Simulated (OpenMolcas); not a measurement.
**OH (SMILES [OH]): UHF/3-21G**

We compute a single-point energy of OH. 

Program for the calculation: OpenMolcas 26.06.

**Experimental background.**

The best established values for the free radical concern the A ²Σ⁺–X ²Π transition. Comb-referenced laser-induced fluorescence on a cold molecular beam puts the v = 0 origin of A at 971954529.2 MHz for ¹⁶OH and at 973940524.8 MHz for ¹⁶OD, the latter with errors of 0.021 and 0.062 MHz [1]. These are origins of an effective Hamiltonian written in N². The stretch is softer in A than in X, so zero-point energy lowers the origin by roughly 280 cm⁻¹ in OH and 200 cm⁻¹ in OD relative to the difference between the potential minima.

For OD, a fit to earlier term values gives 32528.873 cm⁻¹, counted from the lowest X level [2]. This is about 42 cm⁻¹ above the beam value because the zero of energy differs.

The rotational constants of A (v = 0) are 508601.5809 ± 0.0053 MHz for OH and 271124.841 ± 0.013 MHz for OD [1]. For X (v = 0), a global fit from earlier work gives 555661.4693 and 296158.6891 MHz [1], while another set based on earlier data has 18.5504 and 9.8831 cm⁻¹ [2]. The two OH values differ by about 0.016 cm⁻¹, probably through the form of the Hamiltonian. The spin-orbit constant of X in OH, also from earlier data, is −139.0746 cm⁻¹ [2].

Hyperfine constants of A (v = 0) come from fits that join the beam lines to earlier splittings. For the proton, b_F is 772.077 ± 0.026 MHz and c is 161.732 ± 0.068 MHz; for the deuteron they are 118.468 ± 0.020 and 24.863 ± 0.056 MHz, with eQq₀ = 0.277 ± 0.026 MHz [1]. The ratios of H to D, near 6.5, are those expected from the nuclear moments.

The D ²Σ⁻ state was measured by vacuum-ultraviolet Fourier-transform absorption in discharges through water vapour and helium. Counted from the lowest X level, its v = 0 and v = 1 origins are 81798.3457 ± 0.0084 and 84361.745 ± 0.033 cm⁻¹ in OH, and 81904.8700 ± 0.0092 and 83813.5024 ± 0.0059 cm⁻¹ in OD [2]. The vibrational intervals are thus 2563.40 and 1908.63 cm⁻¹. In OD, B is 8.22893 ± 0.00045 cm⁻¹ for v = 0 and 8.0568 ± 0.0059 cm⁻¹ for v = 1 [2].

Matrix values are less direct. The OH stretch lies at 3548.5 cm⁻¹ in irradiated, carbon-doped solid argon at 10 K [4]. A harmonic frequency for the free radical should be roughly 190 cm⁻¹ higher, mostly through anharmonicity, with some 20 cm⁻¹ due to the matrix. In solid neon at 7 K, OH from photolysed trace water shows sharp lines at 308 and 283 nm [3], which match the 0–0 and 1–0 bands of A–X.

The most doubtful value for structural comparison is B = 15.201 ± 0.014 cm⁻¹ for D (v = 0) in OH, a locally perturbed level fitted with higher-order terms [2]. It is about two per cent below what mass scaling from OD gives.

Sources

[1] "Precision spectra of $A\, ^2\Sigma^+,v'=0 \leftarrow X\, ^2\Pi_{3/2},v''=0,J''=3/2$ transitions in $^{16}$OH and $^{16}$OD" (2018, arXiv:1805.10194)
[2] "High-resolution one-photon absorption spectroscopy of the $D\,{}^2\Sigma^- \leftarrow X\,{}^2\Pi$ system of radical OH and OD" (2017, arXiv:1709.02509)
[3] "Can neutral and ionized PAHs be carriers of the UV extinction bump and the diffuse interstellar bands?" (2011, arXiv:1108.2972)
[4] "Laboratory experiments on the low temperature formation of carbonaceous grains in the ISM" (2017, arXiv:1710.08445)

The runs below aren't set against these values.

**1. The structure to begin with**

OH: 2 atoms, total charge 0, spin state doublet. SMILES: `[OH]`. Geometry: relaxed at PBE0-D4/def2-TZVP.

Bond lengths: O1–H2 0.973 Å.

**2. A single-point energy at UHF/3-21G**

step1.input reads:

```
&GATEWAY
  BasLib=$CurrDir
  BasisSet
  O.3-21G....
  O1 0.415880 -0.133150 0.214550 angstrom
  End of Basis
  BasisSet
  H.3-21G....
  H2 -0.415880 0.133150 -0.214550 angstrom
  End of Basis

&SEWARD

&SCF
  UHF
  Spin=2
  Scramble=0.25
  PrOrbitals=1 1
```

The basis set 3-21G is read from a file made from the Basis Set Exchange's data (not shown).

Launch:

```
$ export MOLCAS_MEM=1860
$ pymolcas step1.input > step1.log
```

The program printed:

```text
--- Start Module: gateway ---
[...]
--- Stop Module: gateway /rc=_RC_ALL_IS_WELL_ ---
--- Start Module: seward ---
[...]
      Basis functions           11
--- Stop Module: seward /rc=_RC_ALL_IS_WELL_ ---
--- Start Module: scf ---
[...]
       Convergence after  13 Iterations
[...]
::    Total SCF energy                                -74.9700898954
[...]
      Total spin, S                                     0.5015739121
[...]
      Total electronic charge=    9.000000
      Total            charge=   -0.000000
[...]
      Dipole Moment (debye):
      Origin of the operator (angstrom)=    0.3666   -0.1174    0.1891
                   X= -1.6980E+00               Y=  5.4365E-01               Z= -8.7601E-01           Total=  1.9865E+00
      Quadrupole Moment (debye*angstrom):
[...]
--- Stop Module: scf /rc=_RC_ALL_IS_WELL_ ---
[...]
```

Run time: 1.4 s. Hardware: 1 thread of Arm Neoverse V2, shared host; peak memory 0.37 GiB.

**3. Summary of results**

At UHF/3-21G:

```
                          quantity         value
                      total energy  -74.97009 Eh
                     dipole moment        1.99 D
HOMO energy (highest over α and β)     -13.11 eV
 LUMO energy (lowest over α and β)       4.80 eV
                              ⟨S²⟩         0.753
```
